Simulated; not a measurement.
# AlHO (singlet): one geometry, many settings

What do other methods and options give for AlHO (singlet) at this geometry, and how long do they take?

Program: an electronic-structure code, Gaussian basis. Level of theory: the settings change from run to run. These are calculated values, not measurements.

31 further runs of the same task are left out: 12 for a known fault of the program, 4 that didn't finish, 15 set aside as unsound or not needed.

### Step 1. The system

The geometry is a PBE0/def2-TZVP stationary point (not a proven minimum).

3 atoms, charge 0, spin multiplicity 1.

Atoms are counted from 1 here; the program's logs count them from 0.

Bond lengths: Al1–O2 1.594 Å, Al1–H3 1.568 Å. Angles: O2–Al1–H3 180.0°.

### Step 2. BCCD(T)/cc-pVDZ

Contents of in.yaml:

```yaml
crystal:
  periodic: [false, false, false]
  atoms:
    - {symbol: Al, position_ang: [0.000000, 0.000000, 0.008471]}
    - {symbol: O, position_ang: [0.000000, 0.000000, -1.585277]}
    - {symbol: H, position_ang: [0.000000, 0.000000, 1.576806]}
basis:
  gaussian: {orbitals: cc-pVDZ}
magnetization: {spin_polarized: false}
hamiltonian: {xc: {name: B3LYP}}
correlation: {method: bccd_t, electrons: all, diis_vectors: 12}
output: {forces: true}
```

Command:

```console
> dft run in.yaml --threads 1 --pin off --events-out ev --progress --plain --max-ram 2393MiB
```

Standard output:

```text
Functional definition: B3LYP
  name "B3LYP"
  cite "Stephens, Devlin, Chabalowski & Frisch, J. Phys. Chem. 98, 11623 (1994) doi:10.1021/j100096a001"
  cite "Becke, Phys. Rev. A 38, 3098 (1988) doi:10.1103/PhysRevA.38.3098"
  cite "Lee, Yang & Parr, Phys. Rev. B 37, 785 (1988) doi:10.1103/PhysRevB.37.785"
  cite "Vosko, Wilk & Nusair, Can. J. Phys. 58, 1200 (1980) doi:10.1139/p80-159"
  parameter a0 = 0.2
  parameter ax = 0.72
  parameter ac = 0.81
  exchange = (1 - a0 - ax)*slater_x + ax*b88_x + a0*exact_x
  correlation = (1 - ac)*vwn_rpa_c + ac*lyp_c
351 factors; integrals over basis functions are off by at most 1.1e-3 eV
mean field evaluation 1: about -8649.1307 eV, gradient 7.1e1 eV
mean field evaluation 2: about -8649.1283 eV, gradient 7.1e1 eV
mean field evaluation 4: about -8656.6391 eV, gradient 3.1e1 eV
mean field evaluation 8: about -8659.8496 eV, gradient 1.4e0 eV
mean field evaluation 16: about -8659.8533 eV, gradient 2.2e-6 eV
mean field evaluation 32: about -8587.4209 eV, gradient 6.2e1 eV
mean field -8659.85331001 eV, -318.2437392835 hartree, gradient 2.2e-6 eV, S^2 0.000000; 0 other end points of the search recorded, 0 dependent functions left out
reference -8634.12875226 eV, -317.2983792229 hartree; 11, 11 occupied and 26, 26 virtual orbitals, 351 factors
second order -8.23002988 eV of doubles, -0.39083516 eV of singles
cycle   1  -6.99791346 eV  change     1.6e0 eV  update   2.2e-1
cycle   2  -7.74763179 eV  change   -7.5e-1 eV  update   1.8e-1
cycle   3  -7.87476143 eV  change   -1.3e-1 eV  update   2.6e-2
cycle   4  -7.89700204 eV  change   -2.2e-2 eV  update   1.2e-2
cycle   5  -7.89871584 eV  change   -1.7e-3 eV  update   2.4e-3
cycle   6  -7.90030118 eV  change   -1.6e-3 eV  update   1.1e-3
cycle   7  -7.90008276 eV  change    2.2e-4 eV  update   5.2e-4
cycle   8  -7.89973269 eV  change    3.5e-4 eV  update   1.7e-4
cycle   9  -7.89977503 eV  change   -4.2e-5 eV  update   8.7e-5
cycle  10  -7.89979153 eV  change   -1.6e-5 eV  update   2.7e-5
cycle  11  -7.89977780 eV  change    1.4e-5 eV  update   1.3e-5
cycle  12  -7.89978660 eV  change   -8.8e-6 eV  update   7.3e-6
cycle  13  -7.89979456 eV  change   -8.0e-6 eV  update   2.5e-6
perturbative correction -0.39260957 eV, -0.0144281354 hartree
the calculation of the forces begins
Total energy: -8642.42115638 eV, -317.6031194536 hartree
Atom 0 at     0.000000     0.000000     0.008471 Å, force    -0.000000     0.000000     2.221334 eV/Å
Atom 1 at     0.000000     0.000000    -1.585277 Å, force    -0.000000     0.000000    -2.304417 eV/Å
Atom 2 at     0.000000     0.000000     1.576806 Å, force     0.000000     0.000000     0.083082 eV/Å
Dipole moment:    -0.000000     0.000000     0.827017 e Å
```

Run time: 2.7 s. Hardware: 1 thread of Arm Neoverse V2, shared host.

From the report: correlation -8.2924 eV; largest double amplitude 0.05.

### Step 3. CCSD(T) on RHF/cc-pVDZ

Changes to in.yaml since step 2:

```diff
@@ -9,4 +9,4 @@
 magnetization: {spin_polarized: false}
-hamiltonian: {xc: {name: B3LYP}}
-correlation: {method: bccd_t, electrons: all, diis_vectors: 12}
+correlation: {method: ccsd_t, electrons: valence}
+accuracy: high
 output: {forces: true}
```

Same command.

Standard output:

```text
Functional definition: HF
  name "HF"
  cite "Fock, Z. Phys. 61, 126 (1930) doi:10.1007/BF01340294"
  parent pbe
  exchange = exact_x
  correlation = 0
702 factors; integrals over basis functions are off by at most 3.5e-9 eV
mean field evaluation 1: about -8628.1076 eV, gradient 5.2e1 eV
mean field evaluation 2: about -8628.1132 eV, gradient 5.2e1 eV
mean field evaluation 4: about -8634.5125 eV, gradient 4.0e0 eV
mean field evaluation 8: about -8634.5873 eV, gradient 1.3e-3 eV
mean field evaluation 16: about -8634.5055 eV, gradient 4.0e0 eV
mean field -8634.58731070 eV, -317.3152309347 hartree, gradient 1.5e-8 eV, S^2 0.000000; 0 other end points of the search recorded, 0 dependent functions left out
6 core orbitals not correlated: weight in the atoms' cores, before any rotation towards them, 1.000 or more for the frozen orbitals, at most 0.000 for the correlated occupied ones
reference -8634.58731070 eV, -317.3152309347 hartree; 5, 5 occupied and 26, 26 virtual orbitals, 702 factors
second order -7.28287345 eV of doubles, -0.00000000 eV of singles
cycle   1  -6.81188588 eV  change    4.7e-1 eV  update   1.6e-1
cycle   2  -7.20928450 eV  change   -4.0e-1 eV  update   8.2e-2
cycle   3  -7.34918295 eV  change   -1.4e-1 eV  update   3.7e-2
cycle   4  -7.33977121 eV  change    9.4e-3 eV  update   1.0e-2
cycle   5  -7.33514495 eV  change    4.6e-3 eV  update   2.7e-3
cycle   6  -7.33642507 eV  change   -1.3e-3 eV  update   9.5e-4
cycle   7  -7.33611859 eV  change    3.1e-4 eV  update   2.7e-4
cycle   8  -7.33601097 eV  change    1.1e-4 eV  update   1.2e-4
cycle   9  -7.33602375 eV  change   -1.3e-5 eV  update   4.4e-5
cycle  10  -7.33600807 eV  change    1.6e-5 eV  update   2.5e-5
cycle  11  -7.33599004 eV  change    1.8e-5 eV  update   9.4e-6
cycle  12  -7.33599547 eV  change   -5.4e-6 eV  update   4.8e-6
cycle  13  -7.33600131 eV  change   -5.8e-6 eV  update   1.8e-6
cycle  14  -7.33600302 eV  change   -1.7e-6 eV  update   5.3e-7
cycle  15  -7.33600414 eV  change   -1.1e-6 eV  update   1.8e-7
cycle  16  -7.33600418 eV  change   -3.7e-8 eV  update   6.2e-8
cycle  17  -7.33600345 eV  change    7.3e-7 eV  update   1.2e-7
cycle  18  -7.33600345 eV  change  -1.9e-10 eV  update   4.0e-8
cycle  19  -7.33600341 eV  change    4.1e-8 eV  update   1.5e-8
cycle  20  -7.33600340 eV  change    9.5e-9 eV  update   5.1e-9
cycle  21  -7.33600340 eV  change    1.6e-9 eV  update   1.6e-9
cycle  22  -7.33600340 eV  change  -1.5e-10 eV  update  6.3e-10
perturbative correction -0.30771564 eV, -0.0113083413 hartree
the calculation of the forces begins
Total energy: -8642.23102974 eV, -317.5961324284 hartree
Atom 0 at     0.000000     0.000000     0.008471 Å, force     0.000000    -0.000000     2.182677 eV/Å
Atom 1 at     0.000000     0.000000    -1.585277 Å, force    -0.000000     0.000000    -2.252447 eV/Å
Atom 2 at     0.000000     0.000000     1.576806 Å, force    -0.000000     0.000000     0.069770 eV/Å
Dipole moment:    -0.000000     0.000000     0.828571 e Å
```

It took 1.1 s on 1 thread of Arm Neoverse V2, shared host.

From the report: correlation -7.6437 eV; T1 0.037; largest double amplitude 0.05.

### Step 4. CCSDT(Q) on UHF/cc-pVDZ

Changes to in.yaml since step 3:

```diff
@@ -8,5 +8,5 @@
   gaussian: {orbitals: cc-pVDZ}
-magnetization: {spin_polarized: false}
-correlation: {method: ccsd_t, electrons: valence}
-accuracy: high
+magnetization: {spin_polarized: true, initial_magnetization: 0}
+correlation: {method: ccsdt_q, electrons: outside_noble_gas}
+scf: {lower_state_search: light}
 output: {forces: true}
```

Same command.

Standard output:

```text
Functional definition: HF
  name "HF"
  cite "Fock, Z. Phys. 61, 126 (1930) doi:10.1007/BF01340294"
  parent pbe
  exchange = exact_x
  correlation = 0
634 factors; integrals over basis functions are off by at most 1.4e-7 eV
mean field evaluation 1: about -8628.1114 eV, gradient 3.7e1 eV
mean field evaluation 2: about -8628.1146 eV, gradient 3.7e1 eV
mean field evaluation 4: about -8634.5129 eV, gradient 2.8e0 eV
mean field evaluation 8: about -8634.5873 eV, gradient 9.2e-4 eV
mean field evaluation 16: about -8634.5825 eV, gradient 1.3e-1 eV
mean field evaluation 32: about -8631.6809 eV, gradient 1.2e-6 eV
mean field evaluation 64: about -8632.0334 eV, gradient 1.5e-3 eV
mean field evaluation 96: about -8632.0334 eV, gradient 1.3e-3 eV
mean field evaluation 128: about -8632.0334 eV, gradient 1.8e-3 eV
mean field evaluation 160: about -8631.6794 eV, gradient 1.8e-1 eV
mean field evaluation 192: about -8626.5073 eV, gradient 8.3e-1 eV
mean field evaluation 224: about -8626.4793 eV, gradient 1.8e-4 eV
mean field evaluation 256: about -8631.6752 eV, gradient 4.6e-1 eV
mean field evaluation 288: about -8631.7298 eV, gradient 4.5e0 eV
mean field evaluation 320: about -8631.6809 eV, gradient 3.0e-4 eV
mean field evaluation 352: about -8633.7155 eV, gradient 2.3e0 eV
mean field evaluation 384: about -8631.7574 eV, gradient 4.2e0 eV
mean field evaluation 416: about -8631.6809 eV, gradient 1.5e-2 eV
mean field evaluation 448: about -8630.2654 eV, gradient 1.7e1 eV
mean field evaluation 480: about -8634.5564 eV, gradient 1.2e0 eV
mean field evaluation 512: about -8618.5876 eV, gradient 2.2e1 eV
mean field evaluation 544: about -8632.0334 eV, gradient 6.8e-4 eV
mean field evaluation 576: about -8631.4562 eV, gradient 3.0e0 eV
mean field evaluation 608: about -8631.5707 eV, gradient 2.8e0 eV
mean field evaluation 640: about -8632.9665 eV, gradient 5.4e0 eV
mean field -8634.58731066 eV, -317.3152309331 hartree, gradient 1.1e-6 eV, S^2 0.000000; 10 other end points of the search recorded, 0 dependent functions left out
determinant -8634.58731066 eV, -317.3152309331 hartree, with singles and doubles -8641.92327365 eV, -317.5848226007 hartree
determinant -8632.03335529 eV, -317.2213748044 hartree, with singles and doubles -8637.89548772 eV, -317.4368041977 hartree
determinant -8631.68092652 eV, -317.2084232862 hartree, with singles and doubles -8637.38070015 eV, -317.4178861035 hartree
6 core orbitals not correlated: weight in the atoms' cores, before any rotation towards them, 1.000 or more for the frozen orbitals, at most 0.000 for the correlated occupied ones
reference -8634.58731066 eV, -317.3152309331 hartree; 5, 5 occupied and 26, 26 virtual orbitals, 634 factors
second order -7.28287344 eV of doubles, -0.00000000 eV of singles
cycle   1  -6.81188530 eV  change    4.7e-1 eV  update   1.8e-1
cycle   2  -7.31507579 eV  change   -5.0e-1 eV  update   1.6e-1
cycle   3  -7.61259583 eV  change   -3.0e-1 eV  update   4.5e-2
cycle   4  -7.69209770 eV  change   -8.0e-2 eV  update   2.2e-2
cycle   5  -7.66547863 eV  change    2.7e-2 eV  update   1.0e-2
cycle   6  -7.66667437 eV  change   -1.2e-3 eV  update   4.6e-3
cycle   7  -7.66748498 eV  change   -8.1e-4 eV  update   1.2e-3
cycle   8  -7.66786272 eV  change   -3.8e-4 eV  update   5.8e-4
cycle   9  -7.66806726 eV  change   -2.0e-4 eV  update   2.1e-4
cycle  10  -7.66805078 eV  change    1.6e-5 eV  update   1.1e-4
cycle  11  -7.66797382 eV  change    7.7e-5 eV  update   4.1e-5
cycle  12  -7.66795033 eV  change    2.3e-5 eV  update   2.7e-5
cycle  13  -7.66795834 eV  change   -8.0e-6 eV  update   8.2e-6
cycle  14  -7.66795281 eV  change    5.5e-6 eV  update   3.2e-6
cycle  15  -7.66795631 eV  change   -3.5e-6 eV  update   1.3e-6
cycle  16  -7.66795701 eV  change   -7.0e-7 eV  update   9.3e-7
cycle  17  -7.66795677 eV  change    2.4e-7 eV  update   3.5e-7
perturbative correction -0.05395445 eV, -0.0019827893 hartree
the calculation of the forces begins
Total energy: -8642.30922187 eV, -317.5990059362 hartree
Atom 0 at     0.000000     0.000000     0.008471 Å, force     0.000000    -0.000000     2.312402 eV/Å
Atom 1 at     0.000000     0.000000    -1.585277 Å, force    -0.000000     0.000000    -2.402699 eV/Å
Atom 2 at     0.000000     0.000000     1.576806 Å, force     0.000000     0.000000     0.090297 eV/Å
Dipole moment:     0.000000     0.000000     0.809116 e Å
```

Wall time 65 s (1 thread of Arm Neoverse V2, shared host); peak memory 1.1 GiB.

From the report: ⟨S²⟩ of the determinant 0.000 (pure singlet: 0.00); correlation -7.7219 eV; T1 0.037; largest double amplitude 0.07.

### Step 5. CCSDT(Q)/B/cc-pVDZ

Changes to in.yaml since step 4:

```diff
@@ -9,4 +9,4 @@
 magnetization: {spin_polarized: true, initial_magnetization: 0}
-correlation: {method: ccsdt_q, electrons: outside_noble_gas}
-scf: {lower_state_search: light}
+hamiltonian: {xc: {name: r2SCAN}}
+correlation: {method: ccsdt_q_b, electrons: outside_noble_gas}
 output: {forces: true}
```

Launched as before.

Standard output:

```text
Functional definition: r2SCAN
  name "r2SCAN"
  cite "Furness, Kaplan, Ning, Perdew & Sun, J. Phys. Chem. Lett. 11, 8208 (2020) doi:10.1021/acs.jpclett.0c02405"
  cite "Furness, Kaplan, Ning, Perdew & Sun, J. Phys. Chem. Lett. 11, 9248 (2020) doi:10.1021/acs.jpclett.0c03077"
  parent r2scan
  parameter k0 = 0.174
  parameter k1 = 0.065
  parameter a1 = 4.9479
  exchange = r2scan_x(k0 = k0, k1 = k1, a1 = a1)
  correlation = r2scan_c
634 factors; integrals over basis functions are off by at most 1.4e-7 eV
mean field evaluation 1: about -8646.7113 eV, gradient 5.0e1 eV
mean field evaluation 2: about -8646.7109 eV, gradient 5.0e1 eV
mean field evaluation 4: about -8653.2016 eV, gradient 2.5e1 eV
mean field evaluation 8: about -8657.3938 eV, gradient 5.0e0 eV
mean field evaluation 16: about -8657.5029 eV, gradient 6.3e-6 eV
mean field evaluation 32: about -8591.9560 eV, gradient 5.5e1 eV
mean field -8657.50292623 eV, -318.1573642727 hartree, gradient 6.3e-6 eV, S^2 0.000000; 0 other end points of the search recorded, 0 dependent functions left out
6 core orbitals not correlated: weight in the atoms' cores, before any rotation towards them, 1.000 or more for the frozen orbitals, at most 0.000 for the correlated occupied ones
reference -8634.12350633 eV, -317.2981864384 hartree; 5, 5 occupied and 26, 26 virtual orbitals, 634 factors
second order -8.03744039 eV of doubles, -0.35275628 eV of singles
cycle   1  -6.88734910 eV  change     1.5e0 eV  update   2.4e-1
cycle   2  -7.76909672 eV  change   -8.8e-1 eV  update   2.6e-1
cycle   3  -7.97816967 eV  change   -2.1e-1 eV  update   3.0e-2
cycle   4  -8.06420348 eV  change   -8.6e-2 eV  update   1.6e-2
cycle   5  -8.06208417 eV  change    2.1e-3 eV  update   1.1e-2
cycle   6  -8.06018295 eV  change    1.9e-3 eV  update   4.1e-3
cycle   7  -8.06073986 eV  change   -5.6e-4 eV  update   1.2e-3
cycle   8  -8.06131562 eV  change   -5.8e-4 eV  update   5.5e-4
cycle   9  -8.06146749 eV  change   -1.5e-4 eV  update   2.0e-4
cycle  10  -8.06141697 eV  change    5.1e-5 eV  update   1.2e-4
cycle  11  -8.06127052 eV  change    1.5e-4 eV  update   5.7e-5
cycle  12  -8.06131952 eV  change   -4.9e-5 eV  update   4.0e-5
cycle  13  -8.06128804 eV  change    3.1e-5 eV  update   1.8e-5
cycle  14  -8.06129158 eV  change   -3.5e-6 eV  update   7.1e-6
cycle  15  -8.06129832 eV  change   -6.7e-6 eV  update   3.5e-6
cycle  16  -8.06129656 eV  change    1.8e-6 eV  update   2.4e-6
cycle  17  -8.06129580 eV  change    7.5e-7 eV  update   6.2e-7
perturbative correction -0.06156893 eV, -0.0022626165 hartree
the calculation of the forces begins
Total energy: -8642.24637106 eV, -317.5966962115 hartree
Atom 0 at     0.000000     0.000000     0.008471 Å, force     0.000000     0.000000     2.228677 eV/Å
Atom 1 at     0.000000     0.000000    -1.585277 Å, force    -0.000000    -0.000000    -2.315866 eV/Å
Atom 2 at     0.000000     0.000000     1.576806 Å, force    -0.000000    -0.000000     0.087189 eV/Å
Dipole moment:     0.000000    -0.000000     0.820945 e Å
```

Wall time 76 s (1 thread of Arm Neoverse V2, shared host); peak memory 1.2 GiB.

From the report: ⟨S²⟩ of the determinant 0.000 (pure singlet: 0.00); correlation -8.1229 eV; T1 0.011; largest double amplitude 0.07. The orbitals are Kohn-Sham ones, so correlation energy and T1 don't compare with those on Hartree-Fock orbitals.

### Step 6. All runs side by side

```csv
level,correlated,functions,energy (eV),time
BCCD(T)/cc-pVDZ (on B3LYP orbitals),all,37,-8642.4212,2.7 s
CCSD(T) on RHF/cc-pVDZ,valence,37,-8642.2310,1.1 s
CCSDT(Q) on UHF/cc-pVDZ,outside noble gas,37,-8642.3092,65 s
CCSDT(Q)/B/cc-pVDZ (on r2SCAN orbitals),outside noble gas,37,-8642.2464,76 s
```

### Step 7. Summary of results

| quantity | value |
| --- | --- |
| runs | 4 |
| quickest | CCSD(T) on RHF/cc-pVDZ, 1.1 s |
| slowest | CCSDT(Q)/B/cc-pVDZ (on r2SCAN orbitals), 76 s |

In words: Total energies in different bases, with other cores or another treatment of relativity can't be set against each other. CCSDT(Q)/B/cc-pVDZ (on r2SCAN orbitals) took 66 times as long as CCSD(T) on RHF/cc-pVDZ; the jobs differ in more than the method.
